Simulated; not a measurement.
# C₃H₆FNO: one molecule under many settings

How do the results and run time of C₃H₆FNO respond when the settings are drawn wide?

Program: an electronic-structure code, Gaussian basis. Level of theory: the settings change from run to run. These are calculated values, not measurements.

### Step 1. The molecule

The structure was relaxed beforehand with PBE0-D4 in a triple-zeta def2 set.

SMILES `C/N=C(\F)OC`, 12 atoms, charge 0, spin multiplicity 1.

Atoms are counted from 1 here; the program's logs count them from 0.

Bond lengths: C1–N2 1.441 Å, C1–H7 1.093 Å, C1–H8 1.094 Å, C1–H9 1.093 Å, N2–C3 1.245 Å, C3–F4 1.333 Å, C3–O5 1.320 Å, O5–C6 1.422 Å, C6–H10 1.088 Å, C6–H11 1.091 Å, C6–H12 1.091 Å. Angles: N2–C1–H7 109.1°, N2–C1–H8 114.2°, N2–C1–H9 109.1°, H7–C1–H8 108.6°, H7–C1–H9 106.9°, H8–C1–H9 108.6°, C1–N2–C3 120.8°, N2–C3–F4 125.7°, N2–C3–O5 126.5°, F4–C3–O5 107.8°, C3–O5–C6 115.1°, O5–C6–H10 105.6°, O5–C6–H11 110.4°, O5–C6–H12 110.4°, H10–C6–H11 110.8°, H10–C6–H12 110.8°, H11–C6–H12 108.8°.

### Step 2. r2SCAN50/ANO-RCC-VTZP

This run has density fitting with def2-universal-jkfit, relativity set to scalar.

File in.yaml:

```yaml
crystal:
  periodic: [false, false, false]
  atoms:
    - {symbol: C, position_ang: [-1.674050, -0.340590, 1.126990]}
    - {symbol: N, position_ang: [-0.513439, 0.092804, 0.390874]}
    - {symbol: C, position_ang: [0.170171, -0.720822, -0.258364]}
    - {symbol: F, position_ang: [-0.063544, -2.029971, -0.356930]}
    - {symbol: O, position_ang: [1.248965, -0.448346, -0.968667]}
    - {symbol: C, position_ang: [1.641871, 0.918718, -0.970598]}
    - {symbol: H, position_ang: [-1.546901, -0.081159, 2.181036]}
    - {symbol: H, position_ang: [-1.877342, -1.412847, 1.053728]}
    - {symbol: H, position_ang: [-2.550072, 0.205590, 0.768179]}
    - {symbol: H, position_ang: [2.532536, 0.965838, -1.593111]}
    - {symbol: H, position_ang: [1.861048, 1.253155, 0.044390]}
    - {symbol: H, position_ang: [0.847758, 1.542432, -1.383426]}
basis:
  gaussian: {orbitals: ANO-RCC-VTZP, fitting: {mean_field: def2-universal-jkfit}}
hamiltonian: {xc: {name: r2SCAN50}, pseudopotentials: {relativity: scalar}}
output: {forces: true}
```

Command:

```sh
dft run in.yaml --threads 4 --pin off --events-out ev --progress --plain --max-ram 10444MiB
```

Log, shortened:

```text
Functional definition: r2SCAN50
  name "r2SCAN50"
  cite "Bursch, Neugebauer, Ehlert & Grimme, J. Chem. Phys. 156, 134105 (2022) doi:10.1063/5.0086040"
  cite "Furness, Kaplan, Ning, Perdew & Sun, J. Phys. Chem. Lett. 11, 8208 (2020) doi:10.1021/acs.jpclett.0c02405"
  cite "Furness, Kaplan, Ning, Perdew & Sun, J. Phys. Chem. Lett. 11, 9248 (2020) doi:10.1021/acs.jpclett.0c03077"
  parent r2scan
[...]
564 factors; integrals over basis functions are off by at most 5.1e-1 eV
[...]
mean field -9465.01722243 eV, -347.8329673052 hartree, gradient 1.8e-5 eV, S^2 0.000000; 0 other end points of the search recorded, 0 dependent functions left out
[...]
reference -9465.01723560 eV, -347.8329677891 hartree; 24, 24 occupied and 240, 240 virtual orbitals, 564 factors
Total energy: -9465.01723560 eV, -347.8329677891 hartree
Relativity: scalar
Atom 0 at    -1.674050    -0.340590     1.126990 Å, force    -0.091732    -0.054689     0.053872 eV/Å
Atom 1 at    -0.513439     0.092804     0.390874 Å, force     0.393688    -0.797180    -0.439510 eV/Å
Atom 2 at     0.170171    -0.720822    -0.258364 Å, force    -0.112463     0.001834     0.079765 eV/Å
Atom 3 at    -0.063544    -2.029971    -0.356930 Å, force     0.149406     0.988669     0.093574 eV/Å
Atom 4 at     1.248965    -0.448346    -0.968667 Å, force    -0.562096     0.271134     0.453961 eV/Å
Atom 5 at     1.641871     0.918718    -0.970598 Å, force    -0.022777    -0.070928     0.002123 eV/Å
Atom 6 at    -1.546901    -0.081159     2.181036 Å, force    -0.021411    -0.086950    -0.362213 eV/Å
Atom 7 at    -1.877342    -1.412847     1.053728 Å, force     0.092264     0.360415     0.007642 eV/Å
Atom 8 at    -2.550072     0.205590     0.768179 Å, force     0.309324    -0.181511     0.103323 eV/Å
Atom 9 at     2.532536     0.965838    -1.593111 Å, force    -0.312778    -0.032855     0.215224 eV/Å
Atom 10 at     1.861048     1.253155     0.044390 Å, force    -0.079322    -0.150791    -0.341498 eV/Å
Atom 11 at     0.847758     1.542432    -1.383426 Å, force     0.257896    -0.247147     0.133737 eV/Å
Dipole moment:     0.032350     0.255678     0.028952 e Å
```

It took 4.1 s on 4 threads of Intel Xeon 6975P-C, shared host; peak memory 0.66 GiB.

Largest force 1.004 eV/Å, dipole 1.25 D.

### Step 3. revPBE0/6-31G*

in.yaml: that of step 2 with these lines changed.

```diff
@@ -16,4 +16,3 @@
 basis:
-  gaussian: {orbitals: ANO-RCC-VTZP, fitting: {mean_field: def2-universal-jkfit}}
-hamiltonian: {xc: {name: r2SCAN50}, pseudopotentials: {relativity: scalar}}
-output: {forces: true}
+  gaussian: {orbitals: "6-31G*"}
+hamiltonian: {xc: {name: revPBE0}}
```

The command is unchanged.

Log:

```text
Functional definition: revPBE0
  name "revPBE0"
  cite "Zhang & Yang, Phys. Rev. Lett. 80, 890 (1998) doi:10.1103/PhysRevLett.80.890"
  cite "Adamo & Barone, J. Chem. Phys. 110, 6158 (1999) doi:10.1063/1.478522"
  cite "Perdew, Burke & Ernzerhof, Phys. Rev. Lett. 77, 3865 (1996) doi:10.1103/PhysRevLett.77.3865"
  parameter a = 0.25
  parameter kappa = 1.245
  parameter beta = 0.06672455060314922
  exchange = (1 - a)*pbe_x(kappa = kappa, mu = beta*pi^2/3) + a*exact_x
  correlation = pbe_c(beta = beta)
1242 factors; their error is unknown
mean field evaluation 1: about -9452.0780 eV, gradient 5.3e1 eV
mean field evaluation 2: about -9446.3044 eV, gradient 7.4e1 eV
mean field evaluation 4: about -9457.6560 eV, gradient 3.9e0 eV
mean field evaluation 8: about -9457.6831 eV, gradient 1.0e-1 eV
mean field evaluation 16: about -9457.6549 eV, gradient 1.7e-4 eV
mean field -9457.65494359 eV, -347.5624085482 hartree, gradient 5.9e-5 eV, S^2 0.000000; 0 other end points of the search recorded, 0 dependent functions left out
reference -9457.65496262 eV, -347.5624092475 hartree; 24, 24 occupied and 78, 78 virtual orbitals, 1242 factors
Total energy: -9457.65496262 eV, -347.5624092475 hartree
```

Run time: 0.5 s. Hardware: 4 threads of Intel Xeon 6975P-C, shared host.

### Step 4. B2PLYP/cc-pVDZ

Set apart from the defaults: multiplicity 3, density fitting with def2-universal-jkfit, a point charge of 2.00 e beside it, relativity set to none, high accuracy.

in.yaml: that of step 3 with these lines changed.

```diff
@@ -16,3 +16,6 @@
 basis:
-  gaussian: {orbitals: "6-31G*"}
-hamiltonian: {xc: {name: revPBE0}}
+  gaussian: {orbitals: cc-pVDZ, fitting: {mean_field: def2-universal-jkfit}, point_charges: [{charge: 2.00, position_ang: [6.816, 0.070, 0.965]}]}
+magnetization: {spin_polarized: true, initial_magnetization: 2}
+hamiltonian: {xc: {name: B2PLYP}, pseudopotentials: {relativity: none}}
+accuracy: high
+output: {forces: true}
```

Launched as before.

Log, shortened:

```text
Functional definition: B2PLYP
  name "B2PLYP"
  cite "Grimme, J. Chem. Phys. 124, 034108 (2006) doi:10.1063/1.2148954"
  cite "Becke, Phys. Rev. A 38, 3098 (1988) doi:10.1103/PhysRevA.38.3098"
  cite "Lee, Yang & Parr, Phys. Rev. B 37, 785 (1988) doi:10.1103/PhysRevB.37.785"
[...]
564 factors; integrals over basis functions are off by at most 2.5e-1 eV
[...]
mean field -9439.94832683 eV, -346.9117023843 hartree, gradient 6.5e-8 eV, S^2 2.011382; 2 other end points of the search recorded, 0 dependent functions left out
6 core orbitals not correlated: weight in the atoms' cores, before any rotation towards them, 1.000 or more for the frozen orbitals, at most 0.000 for the correlated occupied ones
reference -9439.94835370 eV, -346.9117033718 hartree; 19, 17 occupied and 89, 91 virtual orbitals, 564 factors
second order -29.48125240 eV of doubles, -0.00000000 eV of singles
[...]
Atom 2 at     0.170171    -0.720822    -0.258364 Å, force     5.679092    -8.423179    -5.212620 eV/Å
Atom 3 at    -0.063544    -2.029971    -0.356930 Å, force    -0.653842    -1.581355     0.032571 eV/Å
Atom 4 at     1.248965    -0.448346    -0.968667 Å, force     2.132819     1.216518    -1.246898 eV/Å
Atom 5 at     1.641871     0.918718    -0.970598 Å, force    -0.266091    -0.518563    -0.141700 eV/Å
Atom 6 at    -1.546901    -0.081159     2.181036 Å, force    -0.025677     0.263801     0.457872 eV/Å
Atom 7 at    -1.877342    -1.412847     1.053728 Å, force    -0.007523    -0.225023    -0.077120 eV/Å
Atom 8 at    -2.550072     0.205590     0.768179 Å, force    -0.375323     0.337227    -0.057770 eV/Å
Atom 9 at     2.532536     0.965838    -1.593111 Å, force     0.263746     0.092773    -0.317715 eV/Å
Atom 10 at     1.861048     1.253155     0.044390 Å, force     0.088970     0.277721     0.423089 eV/Å
Atom 11 at     0.847758     1.542432    -1.383426 Å, force    -0.061510     0.327565    -0.120383 eV/Å
Dipole moment:    -0.431934     0.329836     0.173609 e Å
```

Run time: 8.5 s. Hardware: 4 threads of Intel Xeon 6975P-C, shared host.

Largest force 13.350 eV/Å, dipole 2.74 D, ⟨S²⟩ 2.011.

### Step 5. r2SCAN0/cc-pVTZ-DK

Options: multiplicity 3, coordinates scaled by 1.12, D4 dispersion, high accuracy.

File in.yaml:

```yaml
crystal:
  periodic: [false, false, false]
  atoms:
    - {symbol: C, position_ang: [-1.874936, -0.381461, 1.262229]}
    - {symbol: N, position_ang: [-0.575052, 0.103941, 0.437779]}
    - {symbol: C, position_ang: [0.190592, -0.807321, -0.289368]}
    - {symbol: F, position_ang: [-0.071170, -2.273567, -0.399762]}
    - {symbol: O, position_ang: [1.398841, -0.502147, -1.084908]}
    - {symbol: C, position_ang: [1.838896, 1.028964, -1.087070]}
    - {symbol: H, position_ang: [-1.732529, -0.090899, 2.442760]}
    - {symbol: H, position_ang: [-2.102623, -1.582389, 1.180176]}
    - {symbol: H, position_ang: [-2.856081, 0.230260, 0.860361]}
    - {symbol: H, position_ang: [2.836440, 1.081739, -1.784285]}
    - {symbol: H, position_ang: [2.084374, 1.403533, 0.049717]}
    - {symbol: H, position_ang: [0.949489, 1.727524, -1.549437]}
basis:
  gaussian: {orbitals: cc-pVTZ-DK}
magnetization: {spin_polarized: true, initial_magnetization: 2}
hamiltonian: {xc: {name: r2SCAN0}, dispersion: d4}
accuracy: high
```

The command is unchanged.

Log, shortened:

```text
Functional definition: r2SCAN0
  name "r2SCAN0"
  cite "Bursch, Neugebauer, Ehlert & Grimme, J. Chem. Phys. 156, 134105 (2022) doi:10.1063/5.0086040"
  cite "Furness, Kaplan, Ning, Perdew & Sun, J. Phys. Chem. Lett. 11, 8208 (2020) doi:10.1021/acs.jpclett.0c02405"
  cite "Furness, Kaplan, Ning, Perdew & Sun, J. Phys. Chem. Lett. 11, 9248 (2020) doi:10.1021/acs.jpclett.0c03077"
  parent r2scan
[...]
4875 factors; integrals over basis functions are off by at most 1.8e-8 eV
[...]
mean field -9457.72023765 eV, -347.5648080607 hartree, gradient 9.1e-8 eV, S^2 2.019380; 2 other end points of the search recorded, 0 dependent functions left out
reference -9457.72023981 eV, -347.5648081399 hartree; 25, 23 occupied and 239, 241 virtual orbitals, 4875 factors
Total energy: -9457.77821048 eV, -347.5669385229 hartree
Relativity: scalar
```

It took 19 s on 4 threads of Intel Xeon 6975P-C, shared host; peak memory 2.5 GiB.

⟨S²⟩ 2.019.

### Step 6. B3LYP5/def2-SVPD

Options: relativity set to scalar, high accuracy.

File in.yaml:

```yaml
crystal:
  periodic: [false, false, false]
  atoms:
    - {symbol: C, position_ang: [-1.674050, -0.340590, 1.126990]}
    - {symbol: N, position_ang: [-0.513439, 0.092804, 0.390874]}
    - {symbol: C, position_ang: [0.170171, -0.720822, -0.258364]}
    - {symbol: F, position_ang: [-0.063544, -2.029971, -0.356930]}
    - {symbol: O, position_ang: [1.248965, -0.448346, -0.968667]}
    - {symbol: C, position_ang: [1.641871, 0.918718, -0.970598]}
    - {symbol: H, position_ang: [-1.546901, -0.081159, 2.181036]}
    - {symbol: H, position_ang: [-1.877342, -1.412847, 1.053728]}
    - {symbol: H, position_ang: [-2.550072, 0.205590, 0.768179]}
    - {symbol: H, position_ang: [2.532536, 0.965838, -1.593111]}
    - {symbol: H, position_ang: [1.861048, 1.253155, 0.044390]}
    - {symbol: H, position_ang: [0.847758, 1.542432, -1.383426]}
basis:
  gaussian: {orbitals: def2-SVPD}
hamiltonian: {xc: {name: B3LYP5}, pseudopotentials: {relativity: scalar}}
accuracy: high
```

The command is unchanged.

Log, shortened:

```text
Functional definition: B3LYP5
  name "B3LYP5"
  cite "Stephens, Devlin, Chabalowski & Frisch, J. Phys. Chem. 98, 11623 (1994) doi:10.1021/j100096a001"
  cite "Becke, Phys. Rev. A 38, 3098 (1988) doi:10.1103/PhysRevA.38.3098"
  cite "Lee, Yang & Parr, Phys. Rev. B 37, 785 (1988) doi:10.1103/PhysRevB.37.785"
  cite "Vosko, Wilk & Nusair, Can. J. Phys. 58, 1200 (1980) doi:10.1139/p80-159"
[...]
3581 factors; integrals over basis functions are off by at most 3.6e-9 eV
[...]
mean field -9456.38517093 eV, -347.5157452637 hartree, gradient 4.9e-8 eV, S^2 0.000000; 0 other end points of the search recorded, 0 dependent functions left out
reference -9456.38521592 eV, -347.5157469170 hartree; 24, 24 occupied and 150, 150 virtual orbitals, 3581 factors
Total energy: -9456.38521592 eV, -347.5157469170 hartree
Relativity: scalar
```

Wall time 3.8 s (4 threads of Intel Xeon 6975P-C, shared host); peak memory 1 GiB.

[end of part 1 of 2]
